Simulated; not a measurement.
Candidates compared on computed values. A high bulk conductivity rests on phonons with long mean free paths, and thin layers cut exactly those.

The yardstick is GaAs. Boundaries 50 nm apart add a scattering rate |v|/L to each mode. Flux 5 GW/m² across the layer.

Methods, by column: bulk κ: LDA, phonon Boltzmann equation with three-phonon and isotope scattering, 300 K, full solution, mean over directions; bulk κ by relaxation time, film κ, the median mean free path: LDA, phonon Boltzmann equation with three-phonon and isotope scattering, 300 K, relaxation-time approximation.

Runs started from generated or typed cells of the structure named: CdS; GaAs; BAs; CdTe; MgS; GaP. Spin–orbit coupling is left out unless named.

| crystal | bulk κ (W/(m·K)) | bulk κ, relaxation time (W/(m·K)) | κ at 50 nm (W/(m·K)) | median mean free path (nm) | measured κ near 300 K (W/(m·K)) |
|---|---|---|---|---|---|
| CdS (zinc blende) | 24 | 22 | 6.3 | 200 | – |
| GaAs (zinc blende), reference | 44 | 42 | 12 | 200 | – |
| BAs (zinc blende) | 2700 | 1700 | 60 | 1900 | – |
| NaCl (rock salt) | 11 | 9.0 | 6.5 | 13 | 7.10 |
| CdTe (zinc blende) | 10 | 9.9 | 2.7 | 250 | 7.50 |
| NaI (rock salt) | 4.2 | 3.8 | 2.3 | 28 | 1.80 |
| MgS (rock salt) | 26 | 24 | 14 | 23 | – |
| GaP (zinc blende) | 140 | 140 | 18 | 1000 | – |

Model: share kept = film value/bulk value, both by relaxation time; drop = flux × thickness/κ; relative value = κ_film/κ_film,ref.

From the table, find share kept, temperature drop and relative film κ for MgS.


share kept: 100 × 14/24 = 58 %; temperature drop: 5 GW/m² × 50 nm/14 = 18 K; relative film κ: 14/12 = 1.17.

Which order results for relative film κ (highest first)?

The same steps for every row:

| crystal | share kept (%) | temperature drop (K) | film κ (relative) |
|---|---|---|---|
| CdS (zinc blende) | 29 | 40 | 0.53 |
| GaAs (zinc blende), reference | 29 | 21 | 1.00 |
| BAs (zinc blende) | 4 | 4.2 | 5.0 |
| NaCl (rock salt) | 72 | 38 | 0.54 |
| CdTe (zinc blende) | 27 | 93 | 0.23 |
| NaI (rock salt) | 61 | 110 | 0.192 |
| MgS (rock salt) | 58 | 18 | 1.17 |
| GaP (zinc blende) | 13 | 14 | 1.50 |

Ranking by relative film κ, highest first: BAs (5.0 ± 0.90), GaP (1.50 ± 0.27) ≈ MgS (1.17 ± 0.21) ≈ GaAs (1.00 ± 0.18), NaCl (0.54 ± 0.098) ≈ CdS (0.53 ± 0.095), CdTe (0.23 ± 0.041) ≈ NaI (0.192 ± 0.035). The ± follows from allowances picked for this note (film κ 15 %, 10 % for the model), carried to first order and added in quadrature, each row's own inputs moving alone; ≈ joins neighbours closer than their two ± added in quadrature. At the edge of that rule, so that a last digit could turn the call: MgS and GaP. 2 of the 7 others clearly beat the reference on this figure.

How does share kept vary with the median mean free path across these crystals?

Share kept falls with the median mean free path in these rows (rank correlation −0.98 over 8 rows). The usual reason: the longer the paths that carry the heat, the more a boundary removes.

Bulk κ, computed minus measured: NaCl +55 %, CdTe +33 %, NaI +133 %. All three come out too high, NaI by the most; the cause may lie in the method, in the phase or state computed, or in the measured entry.

Four-phonon, defect and interface scattering are left out. Four-phonon scattering lowers the bulk κ of BAs strongly, so its value here is far too high. Also, supercells and meshes follow a common rule, not a convergence test for each crystal. Values belong to the structures named, which need not be the stable ones; other polymorphs differ. Rows were sampled with a lean to familiar crystals, related or not, whatever their agreement with measurement; tables with many equal figures were not kept. As a rule kept out of such tables: 4f compounds, open-shell compounds run without a Hubbard term, cells found unstable in the tests at hand, cells close to a higher symmetry, and runs set to a pressure or over 12 % in volume from the crystal's fullest run. A dash marks a value that is not given here.

A measured value of the kinds listed is shown where the reference table holds a checked lead value of that kind for the structure, not marked there as doubtful, approximate or recalled, whatever its agreement with ours; values from the Materials Project, the COD, web pages and sources after 2024 are not used, and direct gaps only where our runs find the gap direct. Sources of the measured entries: NaCl κ (lattice; room temperature; 300 K), CdTe κ (lattice; room temperature; 300 K), NaI κ (lattice; room temperature; 300 K), as given in Toher et al. 2017, arXiv:1611.05714. Differences from them hold thermal and zero-point effects unless the basis says static lattice.
